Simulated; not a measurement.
# BN (triplet): trial inputs and their diagnosis at distance B1–N2 = 2.077 Å

3 inputs are run for BN (triplet) as typed; the log has to tell whether the result can be used and what must change.

Program: an electronic-structure code, Gaussian basis. Level of theory: the settings change from run to run. These are calculated values, not measurements.

12 further runs of the same task are left out: 11 that didn't finish, 1 set aside as unsound or not needed.

### 1 What is computed

The geometry derives from a PBE0/def2-TZVP stationary point (not a proven minimum). One bond is set to the value named and the two fragments are kept rigid.

2 atoms, charge 0, spin multiplicity 3.

Atoms are counted from 1 here; the program's logs count them from 0.

No contacts short enough for the rule that draws bonds.

Coordinates:

```
atom    x (Å)    y (Å)    z (Å)
  B1  0.00000  0.00000  0.00000
  N2  0.00000  0.00000  2.07700
```

### 2 Attempt 1

Contents of in.yaml:

```yaml
crystal:
  periodic: [false, false, false]
  atoms:
    - {symbol: B, position_ang: [0.000000, 0.000000, 0.000000]}
    - {symbol: N, position_ang: [0.000000, 0.000000, 2.077000]}
basis:
  gaussian: {orbitals: 6-31G}
magnetization: {spin_polarized: false, initial_magnetization: 2}
correlation: {method: fic_mrcisd_q_relaxed, electrons: valence, active_space: {window: {electrons: 6, orbitals: 4}, states: [{multiplicity: 3, weights: [1, 0.5, 1, 1]}], root: 3}}
```

Launch:

```
> dft run in.yaml --threads 1 --pin off --events-out ev --progress --plain --max-ram 2393MiB
```

Log:

```text
Functional definition: HF
  name "HF"
  cite "Fock, Z. Phys. 61, 126 (1930) doi:10.1007/BF01340294"
  parent pbe
  exchange = exact_x
  correlation = 0
405 factors; integrals over basis functions are off by at most 7.2e-8 eV
mean field evaluation 1: about -2142.2385 eV, gradient 2.0e1 eV
mean field evaluation 2: about -2142.2392 eV, gradient 2.0e1 eV
mean field evaluation 4: about -2144.5986 eV, gradient 3.1e0 eV
mean field evaluation 8: about -2145.0171 eV, gradient 4.1e-1 eV
mean field evaluation 16: about -2145.0215 eV, gradient 2.3e-6 eV
mean field evaluation 32: about -2137.9248 eV, gradient 8.0e-2 eV
mean field evaluation 64: about -2139.8750 eV, gradient 4.8e0 eV
mean field evaluation 96: about -2143.8264 eV, gradient 3.7e0 eV
mean field evaluation 128: about -2144.8459 eV, gradient 3.8e0 eV
mean field -2146.43613510 eV, -78.8800730582 hartree, gradient 3.6e-6 eV, S^2 2.000000; 11 other end points of the search recorded, 0 dependent functions left out
[... 1 line left out ...]
state -2145.32675108 eV, -78.8393039474 hartree
state -2144.90707824 eV, -78.8238812552 hartree
state -2144.78587365 eV, -78.8194270685 hartree
state -2137.74910660 eV, -78.5608306492 hartree
contracted CI cycle   1: correlation 0.00000000 eV, 0.0000000000 hartree, residual 1.42e1 eV
contracted CI cycle   2: correlation -3.65143230 eV, -0.1341876621 hartree, residual 4.85e0 eV
contracted CI cycle   3: correlation -4.28146728 eV, -0.1573410203 hartree, residual 1.96e0 eV
contracted CI cycle   4: correlation -4.38423245 eV, -0.1611175708 hartree, residual 7.79e-1 eV
contracted CI cycle   5: correlation -4.39889046 eV, -0.1616562427 hartree, residual 2.81e-1 eV
contracted CI cycle   6: correlation -4.40111538 eV, -0.1617380071 hartree, residual 1.20e-1 eV
contracted CI cycle   7: correlation -4.40160142 eV, -0.1617558685 hartree, residual 7.00e-2 eV
contracted CI cycle   8: correlation -4.40173477 eV, -0.1617607694 hartree, residual 3.15e-2 eV
contracted CI cycle   9: correlation -4.40176194 eV, -0.1617617678 hartree, residual 1.44e-2 eV
contracted CI cycle  10: correlation -4.40176711 eV, -0.1617619576 hartree, residual 5.31e-3 eV
contracted CI cycle  11: correlation -4.40176776 eV, -0.1617619815 hartree, residual 1.78e-3 eV
contracted CI cycle  12: correlation -4.40176783 eV, -0.1617619841 hartree, residual 6.21e-4 eV
contracted CI cycle  13: correlation -4.40176784 eV, -0.1617619844 hartree, residual 2.49e-4 eV
state -2145.32675108 eV, -78.8393039474 hartree; corrected -2150.42370865 eV, -79.0266136832 hartree
contracted CI cycle   1: correlation 0.00000000 eV, 0.0000000000 hartree, residual 1.32e1 eV
contracted CI cycle   2: correlation -3.13747821 eV, -0.1153001975 hartree, residual 4.19e0 eV
contracted CI cycle   3: correlation -3.69605420 eV, -0.1358274867 hartree, residual 2.20e0 eV
contracted CI cycle   4: correlation -3.84794967 eV, -0.1414095420 hartree, residual 1.22e0 eV
contracted CI cycle   5: correlation -3.89243924 eV, -0.1430445035 hartree, residual 7.18e-1 eV
contracted CI cycle   6: correlation -3.91326372 eV, -0.1438097892 hartree, residual 4.52e-1 eV
contracted CI cycle   7: correlation -3.91957938 eV, -0.1440418853 hartree, residual 2.11e-1 eV
contracted CI cycle   8: correlation -3.92079657 eV, -0.1440866162 hartree, residual 8.97e-2 eV
contracted CI cycle   9: correlation -3.92108658 eV, -0.1440972739 hartree, residual 4.64e-2 eV
contracted CI cycle  10: correlation -3.92116071 eV, -0.1440999983 hartree, residual 2.31e-2 eV
contracted CI cycle  11: correlation -3.92117634 eV, -0.1441005727 hartree, residual 1.12e-2 eV
contracted CI cycle  12: correlation -3.92117973 eV, -0.1441006972 hartree, residual 5.48e-3 eV
contracted CI cycle  13: correlation -3.92118063 eV, -0.1441007302 hartree, residual 2.49e-3 eV
contracted CI cycle  14: correlation -3.92118079 eV, -0.1441007362 hartree, residual 9.10e-4 eV
contracted CI cycle  15: correlation -3.92118081 eV, -0.1441007370 hartree, residual 3.25e-4 eV
[... 273 lines left out ...]
contracted CI cycle 255: correlation 3.37347548 eV, 0.1239729374 hartree, residual 1.40e1 eV
contracted CI cycle 256: correlation -6.18960315 eV, -0.2274637204 hartree, residual 3.39e0 eV
contracted CI cycle 257: correlation 3.37347548 eV, 0.1239729374 hartree, residual 1.40e1 eV
contracted CI cycle 258: correlation -6.18960315 eV, -0.2274637204 hartree, residual 3.39e0 eV
contracted CI cycle 259: correlation 3.37347548 eV, 0.1239729374 hartree, residual 1.40e1 eV
contracted CI cycle 260: correlation -6.18960315 eV, -0.2274637204 hartree, residual 3.39e0 eV
contracted CI cycle 261: correlation 3.37347548 eV, 0.1239729374 hartree, residual 1.40e1 eV
contracted CI cycle 262: correlation -6.18960315 eV, -0.2274637204 hartree, residual 3.39e0 eV
contracted CI cycle 263: correlation 3.37347548 eV, 0.1239729374 hartree, residual 1.40e1 eV
contracted CI cycle 264: correlation -6.18960315 eV, -0.2274637204 hartree, residual 3.39e0 eV
contracted CI cycle 265: correlation 3.37347548 eV, 0.1239729374 hartree, residual 1.40e1 eV
contracted CI cycle 266: correlation -6.18960315 eV, -0.2274637204 hartree, residual 3.39e0 eV
contracted CI cycle 267: correlation 3.37347548 eV, 0.1239729374 hartree, residual 1.40e1 eV
contracted CI cycle 268: correlation -6.18960315 eV, -0.2274637204 hartree, residual 3.39e0 eV
contracted CI cycle 269: correlation 3.37347548 eV, 0.1239729374 hartree, residual 1.40e1 eV
contracted CI cycle 270: correlation -6.18960315 eV, -0.2274637204 hartree, residual 3.39e0 eV
contracted CI cycle 271: correlation 3.37347548 eV, 0.1239729374 hartree, residual 1.40e1 eV
contracted CI cycle 272: correlation -6.18960315 eV, -0.2274637204 hartree, residual 3.39e0 eV
contracted CI cycle 273: correlation 3.37347548 eV, 0.1239729374 hartree, residual 1.40e1 eV
contracted CI cycle 274: correlation -6.18960315 eV, -0.2274637204 hartree, residual 3.39e0 eV
contracted CI cycle 275: correlation 3.37347548 eV, 0.1239729374 hartree, residual 1.40e1 eV
contracted CI cycle 276: correlation -6.18960315 eV, -0.2274637204 hartree, residual 3.39e0 eV
contracted CI cycle 277: correlation 3.37347548 eV, 0.1239729374 hartree, residual 1.40e1 eV
contracted CI cycle 278: correlation -6.18960315 eV, -0.2274637204 hartree, residual 3.39e0 eV
contracted CI cycle 279: correlation 3.37347548 eV, 0.1239729374 hartree, residual 1.40e1 eV
contracted CI cycle 280: correlation -6.18960315 eV, -0.2274637204 hartree, residual 3.39e0 eV
contracted CI cycle 281: correlation 3.37347548 eV, 0.1239729374 hartree, residual 1.40e1 eV
contracted CI cycle 282: correlation -6.18960315 eV, -0.2274637204 hartree, residual 3.39e0 eV
contracted CI cycle 283: correlation 3.37347548 eV, 0.1239729374 hartree, residual 1.40e1 eV
contracted CI cycle 284: correlation -6.18960315 eV, -0.2274637204 hartree, residual 3.39e0 eV
contracted CI cycle 285: correlation 3.37347548 eV, 0.1239729374 hartree, residual 1.40e1 eV
contracted CI cycle 286: correlation -6.18960315 eV, -0.2274637204 hartree, residual 3.39e0 eV
contracted CI cycle 287: correlation 3.37347548 eV, 0.1239729374 hartree, residual 1.40e1 eV
contracted CI cycle 288: correlation -6.18960315 eV, -0.2274637204 hartree, residual 3.39e0 eV
contracted CI cycle 289: correlation 3.37347548 eV, 0.1239729374 hartree, residual 1.40e1 eV
contracted CI cycle 290: correlation -6.18960315 eV, -0.2274637204 hartree, residual 3.39e0 eV
contracted CI cycle 291: correlation 3.37347548 eV, 0.1239729374 hartree, residual 1.40e1 eV
contracted CI cycle 292: correlation -6.18960315 eV, -0.2274637204 hartree, residual 3.39e0 eV
contracted CI cycle 293: correlation 3.37347548 eV, 0.1239729374 hartree, residual 1.40e1 eV
contracted CI cycle 294: correlation -6.18960315 eV, -0.2274637204 hartree, residual 3.39e0 eV
contracted CI cycle 295: correlation 3.37347548 eV, 0.1239729374 hartree, residual 1.40e1 eV
contracted CI cycle 296: correlation -6.18960315 eV, -0.2274637204 hartree, residual 3.39e0 eV
contracted CI cycle 297: correlation 3.37347548 eV, 0.1239729374 hartree, residual 1.40e1 eV
contracted CI cycle 298: correlation -6.18960315 eV, -0.2274637204 hartree, residual 3.39e0 eV
contracted CI cycle 299: correlation 3.37347548 eV, 0.1239729374 hartree, residual 1.40e1 eV
contracted CI cycle 300: correlation -6.18960315 eV, -0.2274637204 hartree, residual 3.39e0 eV
state -2137.74910660 eV, -78.5608306492 hartree; corrected -2149.61234389 eV, -78.9967965785 hartree
WARN: the results are in doubt because the state at -2137.74910660 eV, -78.5608306492 hartree has the weight 0.49 in contracted CI; more orbitals belong in the active space
WARN: the results are in doubt because the states' residual is 3.4e0 eV, above 1.4e-3 eV
Total energy: -2149.61234389 eV, -78.9967965785 hartree
In doubt: the state at -2137.74910660 eV, -78.5608306492 hartree has the weight 0.49 in contracted CI; more orbitals belong in the active space
In doubt: the states' residual is 3.4e0 eV, above 1.4e-3 eV
```

Wall time 2.6 s (1 thread of Arm Neoverse V2, shared host).

What is wrong: The run did not converge.

### 3 Attempt 2

Contents of in.yaml:

```yaml
crystal:
  periodic: [false, false, false]
  atoms:
    - {symbol: B, position_ang: [0.000000, 0.000000, 0.000000]}
    - {symbol: N, position_ang: [0.000000, 0.000000, 2.077000]}
basis:
  gaussian: {orbitals: 6-31G, fitting: {mean_field: def2-universal-jkfit}}
magnetization: {spin_polarized: false, initial_magnetization: 10}
correlation: {method: ccsd, electrons: outside_noble_gas}
accuracy: high
output: {forces: true}
```

Same command.

Log (excerpt; [...] marks lines left out):

```text
Functional definition: HF
  name "HF"
  cite "Fock, Z. Phys. 61, 126 (1930) doi:10.1007/BF01340294"
  parent pbe
[...]
152 factors; integrals over basis functions are off by at most 4.8e-3 eV
[...]
mean field -1931.92564815 eV, -70.9969580634 hartree, gradient 7.6e-8 eV, S^2 30.000000; 10 other end points of the search recorded, 0 dependent functions left out
[...]
determinant -1931.92564815 eV, -70.9969580634 hartree, with singles and doubles -1932.32566576 eV, -71.0116584394 hartree
determinant -1931.67548554 eV, -70.9877647569 hartree, with singles and doubles -1932.13770498 eV, -71.0047510079 hartree
determinant -1929.44419394 eV, -70.9057663031 hartree, with singles and doubles -1929.89395460 eV, -70.9222947024 hartree
determinant -1931.92564815 eV, -70.9969580634 hartree, with singles and doubles -1932.32567044 eV, -71.0116586114 hartree
determinant -1931.67548554 eV, -70.9877647569 hartree, with singles and doubles -1932.13773364 eV, -71.0047520611 hartree
reference -1931.92564815 eV, -70.9969580634 hartree; 11, 1 occupied and 7, 17 virtual orbitals, 152 factors
second order -0.30518551 eV of doubles, -0.00127800 eV of singles
cycle   1  -0.40002298 eV  change   -6.9e-7 eV  update   2.0e-6
[...]
cycle   9  -0.40002322 eV  change   8.6e-11 eV  update  2.5e-10
[...]
Total energy: -1932.32567137 eV, -71.0116586454 hartree
Atom 0 at     0.000000     0.000000     0.000000 Å, force     0.000000    -0.000000    -5.462400 eV/Å
Atom 1 at     0.000000     0.000000     2.077000 Å, force    -0.000000     0.000000     5.462400 eV/Å
Dipole moment:     0.000000     0.000000     1.908708 e Å
```

It took 0.54 s on 1 thread of Arm Neoverse V2, shared host.

**Diagnosis.** The run converged, which proves nothing about the input. Far too many unpaired electrons are asked for. Its energy belongs to the state of multiplicity 11, not to the triplet that was meant. Cure: set initial_magnetization to that of the wanted state.

### 4 Attempt 3

Contents of in.yaml:

```yaml
crystal:
  periodic: [false, false, false]
  atoms:
    - {symbol: B, position_ang: [0.300000, 0.000000, 2.127000]}
    - {symbol: N, position_ang: [0.000000, 0.000000, 2.077000]}
basis:
  gaussian: {orbitals: def2-SVPD}
magnetization: {spin_polarized: true, initial_magnetization: 2}
correlation: {method: bccd, electrons: outside_noble_gas, diis_vectors: 4}
accuracy: high
scf: {omitted_lower_state_checks: [cluster_reference]}
output: {forces: true}
```

The command is unchanged.

Log (excerpt; [...] marks lines left out):

```text
Functional definition: HF
  name "HF"
  cite "Fock, Z. Phys. 61, 126 (1930) doi:10.1007/BF01340294"
  parent pbe
[...]
646 factors; integrals over basis functions are off by at most 2.8e-9 eV
[...]
mean field -1741.47440302 eV, -63.9980038974 hartree, gradient 2.6e-8 eV, S^2 2.002585; 0 other end points of the search recorded, 0 dependent functions left out
2 core orbitals not correlated: weight in the atoms' cores, before any rotation towards them, 0.991 or more for the frozen orbitals, at most 0.007 for the correlated occupied ones
reference -1741.47440302 eV, -63.9980038974 hartree; 5, 3 occupied and 33, 35 virtual orbitals, 646 factors
second order -2.88773638 eV of doubles, -0.00000000 eV of singles
cycle   1  -3.17130055 eV  change   -2.8e-1 eV  update   2.7e-2
[...]
cycle  17  -3.23724444 eV  change   1.3e-10 eV  update  3.6e-10
[...]
Total energy: -1744.71164746 eV, -64.1169704362 hartree
Atom 0 at     0.300000     0.000000     2.127000 Å, force  2968.986710    -0.000000   494.831118 eV/Å
Atom 1 at     0.000000     0.000000     2.077000 Å, force -2968.986710     0.000000  -494.831118 eV/Å
Dipole moment:     0.205005     0.000000     0.034168 e Å
Checks for a lower state left out: cluster_reference
```

Wall time 3.5 s (1 thread of Arm Neoverse V2, shared host).

What is wrong: The run converged, which proves nothing about the input. One atom lies on top of another. The shortest distance is 0.30 Å, against 2.08 Å in the geometry of step 1. Its energy belongs to another geometry. Fix: restore its position.

### 5 Summary

```
attempt                         level          ended                                          cause    time
      1  MRCISD+Q(relaxed)(6,4)/6-31G  not converged                                    see the log   2.6 s
      2            CCSD on ROHF/6-31G      converged  far too many unpaired electrons are asked for  0.54 s
      3         BCCD on UHF/def2-SVPD      converged                one atom lies on top of another   3.5 s
```

1 not converged, 2 converged. The input that converges on a wrong geometry or spin is the dangerous one: no error points at it, so geometry and ⟨S²⟩ have to be checked.
